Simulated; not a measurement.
In plane-wave PAW r²SCAN+D4, PtS₂ in the CdI2 type structure (P-3m1) relaxes to a = 3.551 Å, c = 5.203 Å. Pt has 6 nearest neighbours from 2.39 Å (octahedral); S has 3 nearest neighbours from 2.39 Å (trigonal pyramidal). Its formation energy from the elements is -0.46 eV/atom, with no fitted shifts.

It is gapped at this level: 0.87 eV (indirect). HSE06 on the same cell gives 1.35 eV. Gap from r²SCAN+D4 with spin–orbit coupling: 0.92 eV. Electrons at the band edge weigh 0.21, 0.34, 0.53 mₑ (principal values). The hole mass is 0.35, 0.57, 1.7 mₑ (principal values).

The bulk modulus is 22.3 GPa. The relaxed-ion elastic constants in GPa are C11 = 206, C12 = 61.4, C13 = 23.9, C14 = -12.7, C33 = 21.9, C44 = 20.8. The elastic constants imply a Debye temperature near 258 K. Perturbation theory gives ε∞ = 16.6 (xx = yy), 8.99 (zz). Letting the ions move raises it to ε0 = 18.4 (xx = yy), 8.99 (zz). Born charges are Pt +2.03, S -1.02 e. The phonon dispersion is stable (no imaginary branch). Without the LO–TO term the highest mode at Γ lies at 344 cm⁻¹. Bader charges are Pt +0.53, S -0.27 e.

Measured, for comparison: gap (eV) 0.70 [bulk, cited; temperature not stated; as given in Two-dimensional noble-metal chalcogenides and phosphochalcogenides, Angew. Chem. Int. Ed. (2020), anie201914886, PMC7463173] against 0.87 (0.92 with spin–orbit coupling); HSE06 1.35; a (Å) 3.542 [temperature not stated; as given in Torbjörn Björkman, The Journal of Chemical Physics (2014), arXiv:1406.2436] against 3.551; c (Å) 5.036 [temperature not stated; as given in Torbjörn Björkman, The Journal of Chemical Physics (2014), arXiv:1406.2436] against 5.203. The calculation is for a static lattice.

The cell was relaxed with r²SCAN+D4 under the symmetry of its start. The run is not spin-polarised. The references are the lowest solids computed at this level, not always the standard phases. Scalar-relativistic: spin–orbit coupling is off unless named, which matters more the heavier the elements.

Potentials: the later of the program's two PAW sets.
